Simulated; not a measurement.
# SiHO (quartet): wave-function methods side by side at angle O2–Si1–H3 = 69.3°, cc-pVDZ, part 2 of 2

Gaussian basis; cc-pVDZ, core rule «outside noble gas», up to 6 orbitals frozen. Earlier steps stand in the parts before.

### Step 11. CASSCF and MRCISD+Q, 11 electrons in 9 orbitals

Input file in.yaml:

```yaml
crystal:
  periodic: [false, false, false]
  atoms:
    - {symbol: Si, position_ang: [0.000000, -0.332735, 0.530069]}
    - {symbol: O, position_ang: [0.000000, 0.511839, -0.977898]}
    - {symbol: H, position_ang: [0.000000, 1.146806, 0.752562]}
basis:
  gaussian: {orbitals: cc-pVDZ}
magnetization: {spin_polarized: false, initial_magnetization: 3}
correlation: {method: fic_mrcisd_q, electrons: outside_noble_gas, active_space: {window: {electrons: 11, orbitals: 9}, shells: [{species: H, l: s, shell: 1}, {species: O, l: s, shell: 2}, {species: O, l: p, shell: 2}, {species: Si, l: s, shell: 3}, {species: Si, l: p, shell: 3}]}}
```

The run is started by

```sh
> dft run in.yaml --threads 1 --pin off --events-out ev --progress --plain --max-ram 2393MiB
```

Log (excerpt; [...] marks lines left out):

```text
Functional definition: HF
  name "HF"
  cite "Fock, Z. Phys. 61, 126 (1930) doi:10.1007/BF01340294"
  parent pbe
[...]
669 factors; integrals over basis functions are off by at most 1.8e-7 eV
[...]
mean field -9910.74979211 eV, -364.2133371127 hartree, gradient 2.5e-6 eV, S^2 3.750000; 7 other end points of the search recorded, 0 dependent functions left out
reference -9910.74979211 eV, -364.2133371127 hartree; 13, 10 occupied and 24, 27 virtual orbitals, 669 factors
state -9912.11272230 eV, -364.2634238732 hartree
contracted CI cycle   1: correlation 0.00000000 eV, 0.0000000000 hartree, residual 2.32e1 eV
contracted CI cycle   2: correlation -4.86121777 eV, -0.1786464579 hartree, residual 4.24e0 eV
contracted CI cycle   3: correlation -5.06986193 eV, -0.1863139893 hartree, residual 1.02e0 eV
contracted CI cycle   4: correlation -5.08335404 eV, -0.1868098152 hartree, residual 2.80e-1 eV
contracted CI cycle   5: correlation -5.08429012 eV, -0.1868442158 hartree, residual 7.15e-2 eV
contracted CI cycle   6: correlation -5.08435503 eV, -0.1868466010 hartree, residual 1.81e-2 eV
contracted CI cycle   7: correlation -5.08435927 eV, -0.1868467569 hartree, residual 4.59e-3 eV
contracted CI cycle   8: correlation -5.08435955 eV, -0.1868467670 hartree, residual 1.21e-3 eV
state -9912.11272230 eV, -364.2634238732 hartree; corrected -9917.52938448 eV, -364.4624825368 hartree
Total energy: -9917.52938448 eV, -364.4624825368 hartree
Checks for a lower state left out: starts, orbital_swaps
```

It took 3.8 s on 1 thread of Arm Neoverse V2, shared host; peak memory 0.33 GiB.

From the report: 2,324 determinants; active occupations 2.00, 1.99, 1.97, 1.96, 1.01, 1.01, 1.01, 0.03, 0.03.

### Step 12. CASSCF and NEVPT2, 11 electrons in 9 orbitals

Input file in.yaml:

```yaml
crystal:
  periodic: [false, false, false]
  atoms:
    - {symbol: Si, position_ang: [0.000000, -0.332735, 0.530069]}
    - {symbol: O, position_ang: [0.000000, 0.511839, -0.977898]}
    - {symbol: H, position_ang: [0.000000, 1.146806, 0.752562]}
basis:
  gaussian: {orbitals: cc-pVDZ}
magnetization: {spin_polarized: false, initial_magnetization: 3}
correlation: {method: sc_nevpt2, electrons: outside_noble_gas, active_space: {window: {electrons: 11, orbitals: 9}, shells: [{species: H, l: s, shell: 1}, {species: O, l: s, shell: 2}, {species: O, l: p, shell: 2}, {species: Si, l: s, shell: 3}, {species: Si, l: p, shell: 3}]}}
```

Launched as before.

Log (excerpt; [...] marks lines left out):

```text
Functional definition: HF
  name "HF"
  cite "Fock, Z. Phys. 61, 126 (1930) doi:10.1007/BF01340294"
  parent pbe
[...]
669 factors; integrals over basis functions are off by at most 1.8e-7 eV
[...]
mean field -9910.74979211 eV, -364.2133371127 hartree, gradient 2.5e-6 eV, S^2 3.750000; 7 other end points of the search recorded, 0 dependent functions left out
reference -9910.74979211 eV, -364.2133371127 hartree; 13, 10 occupied and 24, 27 virtual orbitals, 669 factors
state -9912.11272230 eV, -364.2634238732 hartree
state -9912.11272230 eV, -364.2634238732 hartree; corrected -9916.55098657 eV, -364.4265270766 hartree
Total energy: -9916.55098657 eV, -364.4265270766 hartree
Checks for a lower state left out: starts, orbital_swaps
```

Run time: 2.4 s. Hardware: 1 thread of Arm Neoverse V2, shared host.

From the report: 2,324 determinants; active occupations 2.00, 1.99, 1.97, 1.96, 1.01, 1.01, 1.01, 0.03, 0.03.

### Step 13. Natural occupations

Natural occupations of the CASSCF valence state about the gap (report; correlated orbitals 3 to 9): 1.971, 1.958, 1.008, 1.008, 1.006, 0.033, 0.026. The count of effectively unpaired electrons, Σ n²(2 − n)², is 3.02; a single determinant of this spin has 3.

### Step 14. All levels against the top one

The yardstick is UCCSDT(Q), where the cluster series has nearly closed. Rows without a time come out of other runs: HF, MP2 and CCSD of CCSD(T), CCSDT of CCSDT(Q), CASSCF and MRCISD of the multireference runs. The times of RCCSD(T), UCCSD(T) include forces.

```
          method  energy from the lowest RHF (meV)  from UCCSDT(Q) (meV)   time
             RHF                               0.0               +6881.1       
             UHF                            -182.4               +6698.7       
            RMP2                           -5843.3               +1037.8       
            UMP2                           -5860.6               +1020.5       
            CISD                           -6206.8                +674.3  3.2 s
           RCCSD                           -6628.6                +252.5       
           UCCSD                           -6634.1                +247.0       
        RCCSD(T)                           -6818.4                 +62.7  3.8 s
        UCCSD(T)                           -6819.5                 +61.6  4.2 s
         BCCD(T)                           -6821.6                 +59.5    3 s
          RCCSDT                           -6859.8                 +21.3       
          UCCSDT                           -6860.8                 +20.3       
       RCCSDT(Q)                           -6876.3                  +4.8   18 s
       UCCSDT(Q)                           -6881.1                     0   16 s
     CASSCF pair                            -577.9               +6303.2       
     MRCISD pair                           -6244.6                +636.5       
   MRCISD+Q pair                           -6735.8                +145.3  2.1 s
  CASSCF valence                           -1363.1               +5518.0       
  NEVPT2 valence                           -5801.3               +1079.8  2.4 s
  MRCISD valence                           -6447.4                +433.7       
MRCISD+Q valence                           -6779.7                +101.4  3.8 s
```

Among the levels timed on like hardware and quicker than the yardstick, those that no quicker one beats, quickest first: MRCISD+Q pair (2.1 s, +145.3 meV); BCCD(T) (3 s, +59.5 meV).

Not comparable, so not listed: CASSCF and NEVPT2, 5 electrons in 5 orbitals (they don't share determinant, frozen orbitals or solution with the rows shown, or repeat one).

### Step 15. Results

What follows sums up all 2 parts.

| quantity | value |
| --- | --- |
| UCCSDT(Q) below the RHF energy | -6.8811 eV |
| RMP2 from UCCSDT(Q) | +1037.8 meV |
| UMP2 from UCCSDT(Q) | +1020.5 meV |
| RCCSD from UCCSDT(Q) | +252.5 meV |
| RCCSD(T) from UCCSDT(Q) | +62.7 meV |
| UCCSD(T) from UCCSDT(Q) | +61.6 meV |
| RCCSDT(Q) from UCCSDT(Q) | +4.8 meV |
| MRCISD+Q pair from UCCSDT(Q) | +145.3 meV |
| NEVPT2 valence from UCCSDT(Q) | +1079.8 meV |
| MRCISD+Q valence from UCCSDT(Q) | +101.4 meV |
| levels within 1 kcal/mol (43 meV) | RCCSDT, UCCSDT, RCCSDT(Q) |
| T1 diagnostic | 0.050 |
| effectively unpaired electrons | 3.02 |

In words: RCCSD(T) misses by +62.7 meV, 0.9 % of the correlation energy. The occupations are near whole numbers, but T1 = 0.050 shows that the orbitals relax strongly. Of the multireference levels listed MRCISD+Q valence comes nearest in total energy (+101.4 meV), which doesn't show that its space is the better one. These misses are within one basis, not against nature; the frozen cores of restricted and unrestricted runs differ, which can shift their rows.

BCCD(T) reaches 59.5 meV from the reference in 3 s, where UCCSDT(Q) took 16 s; the quickest level in the cost chart, MRCISD+Q pair, takes 2.1 s and misses by 145.3 meV.
